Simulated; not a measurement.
# CH3OS− (SMILES CO[S-]): one structure at several levels

The atoms stand at a structure displaced at random from a GFN2-xTB minimum. How far do the functionals agree with CCSD(T) there?

Method: single points in def2-TZVPPD; program: unnamed code, Gaussian basis.

Correlated methods freeze the cores. B3LYP uses VWN-RPA correlation.

## Step 1: Starting geometry

SMILES `CO[S-]`, 6 atoms, charge -1, spin multiplicity 1.

Atoms are counted from 1 here; the program's logs count them from 0.

Bond lengths: C1–O2 1.271 Å, C1–H4 1.339 Å, C1–H5 1.004 Å, C1–H6 1.142 Å, O2–S3 1.809 Å. Angles: O2–C1–H4 108.3°, O2–C1–H5 111.3°, O2–C1–H6 125.2°, H4–C1–H5 96.4°, H4–C1–H6 99.4°, H5–C1–H6 111.3°, C1–O2–S3 127.9°.

As a file:

```tsv
atom	x (Å)	y (Å)	z (Å)
C1	-0.35470	0.41660	-0.00810
O2	0.56840	0.06760	0.79310
S3	1.71490	-1.32240	0.63120
H4	-1.23980	-0.58470	-0.09080
H5	-0.04510	0.37230	-0.96230
H6	-1.07350	1.28830	0.15470
```

## Step 2: CCSD(T)/def2-TZVPPD

File run/in.yaml:

```yaml
crystal:
  periodic: [false, false, false]
  atoms:
    - {symbol: C, position_ang: [-0.354700, 0.416600, -0.008100]}
    - {symbol: O, position_ang: [0.568400, 0.067600, 0.793100]}
    - {symbol: S, position_ang: [1.714900, -1.322400, 0.631200]}
    - {symbol: H, position_ang: [-1.239800, -0.584700, -0.090800]}
    - {symbol: H, position_ang: [-0.045100, 0.372300, -0.962300]}
    - {symbol: H, position_ang: [-1.073500, 1.288300, 0.154700]}
basis:
  gaussian: {orbitals: "def2-TZVPPD.json"}
total_charge: -1
correlation: {method: ccsd_t}
output: {forces: true}
```

The basis file named in the input lies beside it (Basis Set Exchange, JSON).

The command line of these runs was not kept.

What it wrote (excerpt; [...] marks lines left out):

```text
Functional definition: HF
  name "HF"
  cite "Fock, Z. Phys. 61, 126 (1930) doi:10.1007/BF01340294"
  parent pbe
[...]
1041 factors; integrals over basis functions are off by at most 8.6e-4 eV
[...]
mean field -13931.74765835 eV, -511.9822831666 hartree, gradient 2.3e-6 eV, S^2 0.000000; 1 other end points of the search recorded, 0 dependent functions left out
7 core orbitals not correlated: weight in the atoms' cores, before any rotation towards them, 1.000 or more for the frozen orbitals, at most 0.000 for the correlated occupied ones
reference -13931.74765835 eV, -511.9822831666 hartree; 10, 10 occupied and 162, 162 virtual orbitals, 1041 factors
second order -16.35956715 eV of doubles, -0.00000000 eV of singles
cycle   1  -16.59912636 eV  change   -2.4e-1 eV  update   1.1e-1
[...]
cycle  15  -17.17293415 eV  change   -4.3e-6 eV  update   2.2e-6
perturbative correction -0.76239476 eV, -0.0280174907 hartree
[...]
working
Total energy: -13949.68298726 eV, -512.6413943470 hartree
Atom 0 at    -0.354700     0.416600    -0.008100 Å, force    -6.511115    -2.958027    -0.980175 eV/Å
Atom 1 at     0.568400     0.067600     0.793100 Å, force     3.730596     0.214023     4.912829 eV/Å
Atom 2 at     1.714900    -1.322400     0.631200 Å, force    -0.972184     0.688033    -0.547769 eV/Å
Atom 3 at    -1.239800    -0.584700    -0.090800 Å, force     1.275162     2.058922     0.131820 eV/Å
Atom 4 at    -0.045100     0.372300    -0.962300 Å, force     0.990449     0.547423    -4.136046 eV/Å
Atom 5 at    -1.073500     1.288300     0.154700 Å, force     1.487093    -0.550373     0.619341 eV/Å
Dipole moment:    -0.383752     0.515088    -0.161752 e Å
```

Run time: 84 s. Hardware: 4 threads, shared host; peak memory 3.3 GiB.

## Step 3: PBE0-D4/def2-TZVPPD

Changes to run/in.yaml since step 2:

```diff
@@ -12,3 +12,3 @@
 total_charge: -1
-correlation: {method: ccsd_t}
-output: {forces: true}
+hamiltonian: {xc: pbe0, dispersion: d4}
+output: {forces: true, orbitals: {seedname: orbitals}}
```

What it wrote (excerpt; [...] marks lines left out):

```text
Functional definition: PBE0
  name "PBE0"
  cite "Adamo & Barone, J. Chem. Phys. 110, 6158 (1999) doi:10.1063/1.478522"
  cite "Perdew, Burke & Ernzerhof, Phys. Rev. Lett. 77, 3865 (1996) doi:10.1103/PhysRevLett.77.3865"
[... 1 set-up line as earlier in the session ...]
[...]
891 factors; their error is unknown
[...]
mean field -13961.07000887 eV, -513.0598596727 hartree, gradient 2.9e-5 eV, S^2 0.000000; 0 other end points of the search recorded, 0 dependent functions left out
[...]
reference -13961.07004434 eV, -513.0598609765 hartree; 17, 17 occupied and 162, 162 virtual orbitals, 891 factors
Total energy: -13961.15671116 eV, -513.0630459234 hartree
Atom 0 at    -0.354700     0.416600    -0.008100 Å, force    -6.003383    -3.079228    -0.472484 eV/Å
Atom 1 at     0.568400     0.067600     0.793100 Å, force     3.466109     0.026870     4.350284 eV/Å
Atom 2 at     1.714900    -1.322400     0.631200 Å, force    -1.179997     0.993240    -0.469052 eV/Å
Atom 3 at    -1.239800    -0.584700    -0.090800 Å, force     1.263238     2.070357     0.128261 eV/Å
Atom 4 at    -0.045100     0.372300    -0.962300 Å, force     0.994299     0.534665    -4.148953 eV/Å
Atom 5 at    -1.073500     1.288300     0.154700 Å, force     1.459735    -0.545904     0.611945 eV/Å
Dipole moment:    -0.380333     0.525880    -0.152940 e Å
```

It took 1.2 s on 4 threads, shared host; peak memory 0.34 GiB.

## Step 4: wB97M-V/def2-TZVPPD

Changes to run/in.yaml since step 3:

```diff
@@ -12,3 +12,3 @@
 total_charge: -1
-hamiltonian: {xc: pbe0, dispersion: d4}
-output: {forces: true, orbitals: {seedname: orbitals}}
+hamiltonian: {xc: {name: wB97M-V}}
+output: {forces: true}
```

The log in run was not kept; the run's report gives a total energy of -13966.625263 eV.

It took 4 s on 4 threads, shared host; peak memory 0.44 GiB.

## Step 5: r2SCAN-D4/def2-TZVPPD

Changes to run/in.yaml since step 4:

```diff
@@ -12,3 +12,3 @@
 total_charge: -1
-hamiltonian: {xc: {name: wB97M-V}}
+hamiltonian: {xc: r2scan, dispersion: d4}
 output: {forces: true}
```

The log in run was not kept; the run's report gives a total energy of -13965.951821 eV.

It took 1.9 s on 4 threads, shared host; peak memory 0.2 GiB.

## Step 6: PBE-D4/def2-TZVPPD

Changes to run/in.yaml since step 5:

```diff
@@ -12,3 +12,3 @@
 total_charge: -1
-hamiltonian: {xc: r2scan, dispersion: d4}
+hamiltonian: {xc: pbe, dispersion: d4}
 output: {forces: true}
```

The log in run was not kept; the run's report gives a total energy of -13960.410580 eV.

It took 0.95 s on 4 threads, shared host; peak memory 0.18 GiB.

## Step 7: B3LYP-D4/def2-TZVPPD

Changes to run/in.yaml since step 6:

```diff
@@ -12,3 +12,3 @@
 total_charge: -1
-hamiltonian: {xc: pbe, dispersion: d4}
+hamiltonian: {xc: {name: B3LYP}, dispersion: d4}
 output: {forces: true}
```

The log in run was not kept; the run's report gives a total energy of -13969.338063 eV.

Wall time 1.4 s (4 threads, shared host); peak memory 0.34 GiB.

## Step 8: SPW92/def2-TZVPPD

Changes to run/in.yaml since step 7:

```diff
@@ -12,3 +12,3 @@
 total_charge: -1
-hamiltonian: {xc: {name: B3LYP}, dispersion: d4}
+hamiltonian: {xc: lda}
 output: {forces: true}
```

The log in run was not kept; the run's report gives a total energy of -13906.512977 eV.

Wall time 0.65 s (4 threads, shared host); peak memory 0.18 GiB.

## Step 9: The levels compared

```tsv
method	RMS force component (eV/Å)	RMS error against CCSD(T) (eV/Å)	angle to CCSD(T) forces (°)
CCSD(T)	2.572	reference	reference
PBE0-D4	2.432	0.247	4.7
wB97M-V	2.489	0.150	2.8
r2SCAN-D4	2.424	0.190	2.7
PBE-D4	2.421	0.238	4.2
B3LYP-D4	2.390	0.206	2.2
SPW92	2.332	0.453	9.0
```

Cost and force error (times from a shared host):

```tsv
method	time	RMS force error (eV/Å)
CCSD(T)	84 s	0
PBE0-D4	1.2 s	0.247
wB97M-V	4 s	0.150
r2SCAN-D4	1.9 s	0.190
PBE-D4	0.95 s	0.238
B3LYP-D4	1.4 s	0.206
SPW92	0.65 s	0.453
```

## Step 10: Results

| quantity | value |
| --- | --- |
| RMS force component | 2.332 to 2.572 eV/Å over the methods |
| RMS force error | PBE0-D4 0.247, wB97M-V 0.150, r2SCAN-D4 0.190, PBE-D4 0.238, B3LYP-D4 0.206, SPW92 0.453 eV/Å |
| HOMO and LUMO, PBE0-D4 | -0.18 and 3.78 eV |
| T1 diagnostic | 0.016 |

For forces wB97M-V does best and SPW92 worst. Frozen-core CCSD(T) forces in triple zeta carry basis errors of their own, and this is one geometry, so small gaps rank nothing.
